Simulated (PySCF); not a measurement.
B3LYP has the VWN-RPA correlation part, as in Gaussian. 

Level of theory: B3LYP-D3(BJ)/def2-TZVP in PySCF.

```python
import json, numpy as np
from pyscf import gto, dft
from fastk import lowrank_exchange
atoms = """
F      1.155272     0.621646    -0.122983
C     -0.006184    -0.077865     0.004311
F     -1.041932     0.805398     0.043970
H      0.019132    -0.630094     0.945285
H     -0.126288    -0.719086    -0.870583
"""
def scf(charge, spin, dm0=None):
    mol = gto.M(atom=atoms, basis='def2-tzvp', ecp={}, charge=charge, spin=spin, verbose=4, max_memory=5040)
    mf = dft.KS(mol, xc='b3lyp').density_fit(auxbasis="def2-universal-jkfit")
    mf.disp = 'd3bj'
    mf.grids.level = 3
    mf.conv_tol = 1e-8
    mf.max_cycle = 60
    mf.kernel(dm0)
    if not mf.converged:
        mf = mf.newton().run(mf.mo_coeff, mf.mo_occ).undo_soscf()
    return mf
mf = scf(0, 0)
lowrank_exchange(mf)  # same exchange matrices as the stock routine, built faster for response steps
e, occ = np.ravel(mf.mo_energy), np.ravel(mf.mo_occ)
ev = 27.211386245988
occupied, empty = np.sort(e[occ > 0]) * ev, np.sort(e[occ == 0]) * ev
print("highest occupied levels (eV):", np.round(occupied[-6:], 3))
print("lowest empty levels (eV):", np.round(empty[:6], 3))
res = dict(converged=bool(mf.converged), energy=mf.e_tot, dispersion=float(mf.get_dispersion()) if mf.do_disp() else 0.0, nlc=bool(mf.do_nlc()), nao=mf.mol.nao, cycles=mf.cycles,
           occupied=occupied[-8:].tolist(), empty=empty[:8].tolist(), dipole=mf.dip_moment().tolist(), s2=float(mf.spin_square()[0]),
           mulliken=mf.mulliken_pop(verbose=3)[1].tolist(), meta_lowdin=mf.mulliken_meta(verbose=3)[1].tolist())
mf.grids = dft.gen_grid.Grids(mf.mol).set(level=1).build()  # coarser grid for the response steps
for singlet, n in ((True, 6), (False, 3)):
    td = mf.TDA(); td.singlet = singlet; td.nstates = n; td.conv_tol = 1e-4; td.kernel(); td.analyze(verbose=3)
    res["singlets" if singlet else "triplets"] = dict(e=(td.e * ev).tolist(), converged=np.ravel(td.converged).tolist(), f=td.oscillator_strength().tolist() if singlet else None)
json.dump(res, open("result.json", "w"))
```

Output (fastk is a local helper that only speeds up exchange builds; the second block of atomic charges is the meta-Löwdin one):

```
nuclear repulsion = 76.9874453568397
number of shells = 41
number of NR pGTOs = 154
number of NR cGTOs = 105
basis = def2-tzvp
ecp = {}

******** <class 'pyscf.df.df_jk.DFRKS'> ********
method = DFRKS
initial guess = minao
damping factor = 0
level_shift factor = 0
DIIS = <class 'pyscf.scf.diis.CDIIS'>
diis_start_cycle = 1
diis_space = 8
diis_damp = 0
SCF conv_tol = 1e-08
SCF conv_tol_grad = None
SCF max_cycles = 60
direct_scf = False
XC library pyscf.dft.libxc version 7.1.2
    S. Lehtola, C. Steigemann, M. J. T. Oliveira, and M. A. L. Marques,  SoftwareX 7, 1–5 (2018)
XC functionals = b3lyp
    P. J. Stephens, F. J. Devlin, C. F. Chabalowski, and M. J. Frisch,  J. Phys. Chem. 98, 11623 (1994)
radial grids:
    Treutler-Ahlrichs [JCP 102, 346 (1995); DOI:10.1063/1.469408] (M4) radial grids

becke partition: Becke, JCP 88, 2547 (1988); DOI:10.1063/1.454033
grids dens level: 3
symmetrized grids: False
small_rho_cutoff = 0
Initial guess from minao.
tot grids = 62264
******** <class 'pyscf.df.df.DF'> ********
auxbasis = def2-universal-jkfit
Calc dispersion correction with DFTD3.
Parameters: xc=b3lyp, version=d3bj, atm=False
init E= -239.288116670519
  HOMO = -0.366806182256951  LUMO = 0.0442032046412412  gap/eV = 11.18414
cycle= 1 E= -239.029829360509  delta_E= 0.258  |g|= 0.674  |ddm|= 1.51
  HOMO = -0.305603588922109  LUMO = 0.0275413189026317  gap/eV = 9.06533
cycle= 2 E= -238.922996617647  delta_E= 0.107  |g|=  1.1  |ddm|= 0.782
  HOMO = -0.357680627313581  LUMO = 0.0497802883021805  gap/eV = 11.08758
cycle= 3 E= -239.097999715373  delta_E= -0.175  |g|= 0.0282  |ddm|= 0.476
  HOMO = -0.357046126913275  LUMO = 0.0498051582142771  gap/eV = 11.07099
cycle= 4 E= -239.098108956242  delta_E= -0.000109  |g|= 0.00659  |ddm|= 0.0156
  HOMO = -0.35771593160689  LUMO = 0.049745327027614  gap/eV = 11.08759
cycle= 5 E= -239.098114190937  delta_E= -5.23e-06  |g|= 0.00162  |ddm|= 0.00438
  HOMO = -0.357466670876519  LUMO = 0.0498478025254181  gap/eV = 11.08359
cycle= 6 E= -239.098114740413  delta_E= -5.49e-07  |g|= 0.000295  |ddm|= 0.00125
  HOMO = -0.357508658927024  LUMO = 0.0498294156211254  gap/eV = 11.08423
cycle= 7 E= -239.098114759189  delta_E= -1.88e-08  |g|= 3.64e-05  |ddm|= 0.000233
  HOMO = -0.357506390274583  LUMO = 0.0498308721332563  gap/eV = 11.08421
cycle= 8 E= -239.098114759367  delta_E= -1.78e-10  |g|= 5.11e-06  |ddm|= 1.99e-05
  HOMO = -0.357505637934093  LUMO = 0.0498306256300508  gap/eV = 11.08418
Extra cycle  E= -239.098114759364  delta_E= 2.44e-12  |g|= 7.4e-06  |ddm|= 5.44e-06
converged SCF energy = -239.098114759364
highest occupied levels (eV): [-15.084 -15.025 -11.83  -11.564 -11.281  -9.728]
lowest empty levels (eV): [1.356 1.948 2.591 2.594 6.457 6.526]
Calc dispersion correction with DFTD3.
Parameters: xc=b3lyp, version=d3bj, atm=False
Dipole moment(X, Y, Z, Debye): -0.15236, -1.91827,  0.10621
 ** Mulliken atomic charges  **
charge of    0F =     -0.21985
charge of    1C =      0.25018
charge of    2F =     -0.21984
charge of    3H =      0.09476
charge of    4H =      0.09475
 ** Mulliken atomic charges  **
charge of    0F =     -0.29909
charge of    1C =      0.36393
charge of    2F =     -0.29909
charge of    3H =      0.11713
charge of    4H =      0.11713
tot grids = 20728

******** <class 'pyscf.tdscf.rks.TDA'> for <class 'pyscf.df.df_jk.DFRKS'> ********
nstates = 6 singlet
deg_eia_thresh = 1.000e-03
wfnsym = None
conv_tol = 0.0001
eigh lindep = 1e-12
eigh level_shift = 0
eigh max_cycle = 100

Excitation energies (eV)
[ 9.84993542 10.11503113 10.88663543 11.32654276 11.44518807 11.75165114]

** Singlet excitation energies and oscillator strengths **
Excited State   1:      9.84994 eV    125.87 nm  f=0.0957
Excited State   2:     10.11503 eV    122.57 nm  f=0.0000
Excited State   3:     10.88664 eV    113.89 nm  f=0.0226
Excited State   4:     11.32654 eV    109.46 nm  f=0.0627
Excited State   5:     11.44519 eV    108.33 nm  f=0.0105
Excited State   6:     11.75165 eV    105.50 nm  f=0.0028

******** <class 'pyscf.tdscf.rks.TDA'> for <class 'pyscf.df.df_jk.DFRKS'> ********
nstates = 3 triplet
deg_eia_thresh = 1.000e-03
wfnsym = None
conv_tol = 0.0001
eigh lindep = 1e-12
eigh level_shift = 0
eigh max_cycle = 100

Excitation energies (eV)
[ 9.31053181  9.59205628 10.2815273 ]

** Triplet excitation energies and oscillator strengths **
Excited State   1:      9.31053 eV    133.17 nm  f=0.0000
Excited State   2:      9.59206 eV    129.26 nm  f=0.0000
Excited State   3:     10.28153 eV    120.59 nm  f=0.0000
```

Cost: about 15 core-seconds (a rough figure).
